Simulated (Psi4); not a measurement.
**C5H6 (Cyclopropylacetylene) at r2SCAN/def2-SVP**

Aim: the energy change on altering one bond length of C5H6 (Cyclopropylacetylene) at r2SCAN/def2-SVP, from 2 runs. 

Program for the calculation: Psi4 1.11.

**What was measured.**

From NIST CCCBDB, for the gas: dipole moment 0.89 D.

The results are compared with them further down.

### 1 Starting point

C5H6 has 11 atoms, charge 0, and is taken as a singlet. SMILES: `C#CC1CC1`. Geometry: relaxed at PBE0-D4/def2-TZVP.

Bond lengths: C1–C2 1.202 Å, C2–C3 1.431 Å, C3–C4 1.509 Å, C3–C5 1.509 Å, C4–C5 1.490 Å, C1–H6 1.064 Å, C3–H7 1.085 Å, C4–H8 1.082 Å, C4–H9 1.082 Å, C5–H10 1.082 Å, C5–H11 1.082 Å. Some angles: C1–C2–C3 179.7°, C2–C3–C4 119.7°, C2–C3–C5 119.7°, C4–C3–C5 59.2°, C3–C4–C5 60.4°, C3–C5–C4 60.4°, C2–C1–H6 179.9°, C2–C3–H7 114.7°, C4–C3–H7 116.2°, C5–C3–H7 116.2°.

### 2 Energy and gradient at r2SCAN/def2-SVP

The input, calc.py:

```python
import psi4

psi4.set_memory('1600 MB')
psi4.set_num_threads(1)
psi4.core.set_output_file('run.log', False)

mol = psi4.geometry("""
0 1
C     -0.880050     2.330670     0.192200
C     -0.254180     1.307990     0.273320
C      0.486500     0.087680     0.365950
C     -0.242610    -1.233110     0.349850
C      0.570800    -0.827780    -0.830320
H     -1.432660     3.237020     0.121880
H      1.369910     0.139390     0.993060
H      0.137270    -2.012830     0.997560
H     -1.320260    -1.192890     0.263260
H      1.516390    -1.325460    -1.003400
H      0.048890    -0.510660    -1.723360
symmetry c1
""")

options = {'reference': 'rks', 'puream': True, 'e_convergence': 1e-09, 'd_convergence': 1e-08, 'scf_type': 'pk', 'dft_radial_points': 99, 'dft_spherical_points': 590}
psi4.set_options(options)

result, w = psi4.gradient('r2scan/def2-SVP', molecule=mol, return_wfn=True)
psi4.oeprop(w, 'QUADRUPOLE', 'MULLIKEN_CHARGES', 'MAYER_INDICES')
print('gradient / Eh bohr^-1')
print(result.np.round(6))
print(f'energy = {w.energy():.10f} Eh')
```

On the command line:

```bash
python calc.py
```

run.log, cut to the lines that bear on the results:

```text
[...]
  Running in c1 symmetry.
[...]
  Nuclear repulsion =  148.069334967839296
[...]
  Multiplicity = 1
[...]
  Nalpha       = 18
  Nbeta        = 18
[...]
    Number of basis functions: 100
[...]
   @RKS iter   1:  -193.35671972212162   -2.08556e-02   8.30057e-03 DIIS/ADIIS
[...]
   @RKS iter  12:  -193.77030423746612   -2.89901e-12   2.39455e-09 DIIS
[...]
    Orbital Energies [Eh]
    ---------------------
    Doubly Occupied:
       1A    -10.080801     2A    -10.062176     3A    -10.062077
       4A    -10.045907     5A    -10.036133     6A     -0.841797
       7A     -0.703439     8A     -0.600536     9A     -0.572261
      10A     -0.502171    11A     -0.472555    12A     -0.455043
      13A     -0.368844    14A     -0.344595    15A     -0.319306
      16A     -0.303588    17A     -0.243216    18A     -0.227093
[...]
  @RKS Final Energy:  -193.77030423746612
   => Energetics <=
    Nuclear Repulsion Energy =            148.0693349678392963
    One-Electron Energy =                -552.1291974577073915
    Two-Electron Energy =                 239.4525972140348244
    DFT Exchange-Correlation Energy =     -29.1630389616328216
    Empirical Dispersion Energy =           0.0000000000000000
    VV10 Nonlocal Energy =                  0.0000000000000000
    Total Energy =                       -193.7703042374661209
[...]
  -Total Gradient:
     Atom            X                  Y                   Z
    ------   -----------------  -----------------  -----------------
       1        0.012321832977    -0.020229616451     0.001563011410
       2       -0.013799190339     0.021453001989    -0.002238991306
       3        0.002831064209    -0.002344979608     0.001174754839
       4       -0.001274091291     0.000210719277     0.001436839171
       5        0.000613741310     0.001232668779    -0.001378208464
       6        0.004043254431    -0.006647021702     0.000516439790
       7       -0.006902246468    -0.000281233487    -0.004825229344
       8       -0.002594359809     0.005536748749    -0.004743010355
       9        0.007897860242    -0.000120908233     0.000480175031
      10       -0.006790669364     0.003473754783     0.001358160651
      11        0.003625779948    -0.002260694083     0.006645092200
[...]
 Multipole Moments:
 ------------------------------------------------------------------------------------
     Multipole            Electronic (a.u.)      Nuclear  (a.u.)        Total (a.u.)
 ------------------------------------------------------------------------------------
 L = 1.  Multiply by 2.5417464519 to convert [e a0] to [Debye]
 Dipole X            :         -0.4757346            0.5986921            0.1229575
 Dipole Y            :          2.7629717           -3.1203803           -0.3574086
 Dipole Z            :          0.6198391           -0.6576358           -0.0377966
 Magnitude           :                                                    0.3798527
 L = 2.  Multiply by 1.3450342976 to convert [e a0^2] to [Debye ang]
 Quadrupole XX       :        -80.9416947           59.5921715          -21.3495232
 Quadrupole XY       :         69.1325576          -71.1116744           -1.9791168
[...]
  Mulliken Charges: (a.u.)
   Center  Symbol    Alpha    Beta     Spin     Total
       1     C     3.23175  3.23175  0.00000 -0.46350
       2     C     2.80216  2.80216  0.00000  0.39567
       3     C     3.10675  3.10675  0.00000 -0.21349
       4     C     3.02004  3.02004  0.00000 -0.04008
       5     C     3.02009  3.02009  0.00000 -0.04018
       6     H     0.48319  0.48319  0.00000  0.03361
       7     H     0.46299  0.46299  0.00000  0.07402
       8     H     0.46981  0.46981  0.00000  0.06039
       9     H     0.46672  0.46672  0.00000  0.06657
      10     H     0.46981  0.46981  0.00000  0.06038
      11     H     0.46669  0.46669  0.00000  0.06663
[...]
```

On the terminal:

```text
gradient / Eh bohr^-1
[[ 0.012322 -0.02023   0.001563]
 [-0.013799  0.021453 -0.002239]
 [ 0.002831 -0.002345  0.001175]
 [-0.001274  0.000211  0.001437]
 [ 0.000614  0.001233 -0.001378]
 [ 0.004043 -0.006647  0.000516]
 [-0.006902 -0.000281 -0.004825]
 [-0.002594  0.005537 -0.004743]
 [ 0.007898 -0.000121  0.00048 ]
 [-0.006791  0.003474  0.001358]
 [ 0.003626 -0.002261  0.006645]]
energy = -193.7703042375 Eh
```

It took 1.7 min on 1 thread of Intel Xeon Platinum 8259CL at 2.50GHz (Skylake/Cascade Lake), shared host; peak memory 0.8 GiB.

### 3 The distorted shape, same level

The input, c5h6.in:

```
memory 1600 MB

molecule mol {
  0 1
  C     -2.78279179     6.24915611     0.22317099
  C     -1.60006890     4.31657100     0.37646557
  C      0.91935176     0.16569119     0.69154528
  C     -0.45846646    -2.33024018     0.66112068
  C      1.07865567    -1.56427749    -1.56907740
  H     -3.82707335     7.96190938     0.09028545
  H      2.58875472     0.26340892     1.87661143
  H      0.25940271    -3.80369744     1.88511519
  H     -2.49492981    -2.25423540     0.49748930
  H      2.86556180    -2.50475639    -1.89615119
  H      0.09238871    -0.96500754    -3.25667841
  units au
  symmetry c1
  no_reorient
  no_com
}

set {
  puream               true
  e_convergence        1e-09
  d_convergence        1e-08
  scf_type             pk
  dft_radial_points    99
  dft_spherical_points 590
}

E, wfn = gradient("r2scan/def2-SVP", return_wfn=True)
oeprop(wfn, "MULLIKEN_CHARGES", "QUADRUPOLE", "MAYER_INDICES")
```

On the command line:

```bash
psi4 c5h6.in c5h6.out -n 1
```

c5h6.out, cut to the lines that bear on the results:

```text
[...]
  Running in c1 symmetry.
[...]
  Nuclear repulsion =  130.281265415543345
[...]
  Multiplicity = 1
[...]
  Nalpha       = 18
  Nbeta        = 18
[...]
    Number of basis functions: 100
[...]
   @RKS iter   1:  -193.14561261331431   -3.33453e-01   8.60968e-03 DIIS/ADIIS
[...]
   @RKS iter  14:  -193.59328834737693   -1.05160e-12   5.35784e-09 DIIS
[...]
    Orbital Energies [Eh]
    ---------------------
    Doubly Occupied:
       1A    -10.147813     2A    -10.088599     3A    -10.088520
       4A    -10.049386     5A    -10.020515     6A     -0.855548
       7A     -0.670632     8A     -0.594044     9A     -0.574441
      10A     -0.492570    11A     -0.472815    12A     -0.450978
      13A     -0.365245    14A     -0.324745    15A     -0.306969
      16A     -0.281225    17A     -0.233366    18A     -0.232707
[...]
  @RKS Final Energy:  -193.59328834737693
   => Energetics <=
    Nuclear Repulsion Energy =            130.2812654155433449
    One-Electron Energy =                -516.3233919229598996
    Two-Electron Energy =                 221.3805664259588184
    DFT Exchange-Correlation Energy =     -28.9317282659191513
    Empirical Dispersion Energy =           0.0000000000000000
    VV10 Nonlocal Energy =                  0.0000000000000000
    Total Energy =                       -193.5932883473769266
[...]
  -Total Gradient:
     Atom            X                  Y                   Z
    ------   -----------------  -----------------  -----------------
       1        0.015112820255    -0.024926692578     0.001872433862
       2       -0.053131527162     0.086624724383    -0.006973630711
       3        0.019522777660     0.013375755659     0.018090542290
       4        0.006398391670    -0.025586080957    -0.006818424155
       5        0.004259743535    -0.026641439534    -0.003755719873
       6        0.004947555854    -0.007839303541     0.000730663284
       7       -0.000830565975    -0.023229512043    -0.008518687546
       8       -0.001121300144     0.004309151208    -0.009676687650
       9        0.008960002493     0.002828240001     0.003627169021
      10       -0.010099353376    -0.000142734448     0.003358199977
      11        0.005901570010     0.001296477232     0.008032684149
[...]
```

Wall time 1.7 min (1 thread of Intel Xeon Platinum 8259CL at 2.50GHz (Skylake/Cascade Lake), shared host); peak memory 0.81 GiB.

### 4 Outcome

At r2SCAN/def2-SVP:

| quantity | value |
| --- | --- |
| first shape: total energy | -193.77030 Eh |
| first shape: dipole moment | 0.97 D |
| first shape: HOMO energy | -6.18 eV |
| first shape: LUMO energy | 0.52 eV |
| first shape: HOMO–LUMO gap | 6.70 eV |
| first shape: largest force on an atom | 1.317 eV/Å |
| distorted shape: total energy | -193.59329 Eh |
| distorted shape: dipole moment | 3.59 D |
| distorted shape: HOMO energy | -6.33 eV |
| distorted shape: LUMO energy | -4.19 eV |
| distorted shape: HOMO–LUMO gap | 2.15 eV |
| distorted shape: largest force on an atom | 5.238 eV/Å |
| energy change with the C2–C3 bond stretched from 1.431 to 2.575 Å | 4.817 eV |

What this shows: One bond (distorted shape) is far stretched, which a spin-restricted single reference describes badly; a broken-symmetry solution may lie lower. With the C2–C3 bond stretched from 1.431 to 2.575 Å the energy rises by 4.82 eV (111 kcal/mol). The first shape isn't relaxed at this level, so the change isn't measured from a minimum. A restricted reference can't describe the breaking bond well at this length. The largest force (first shape) is 1.32 eV/Å: the shape isn't a stationary point for this species at this level. The measured dipole moment is 0.89 D (NIST CCCBDB); the computed value is 0.08 D (8 %) too high.
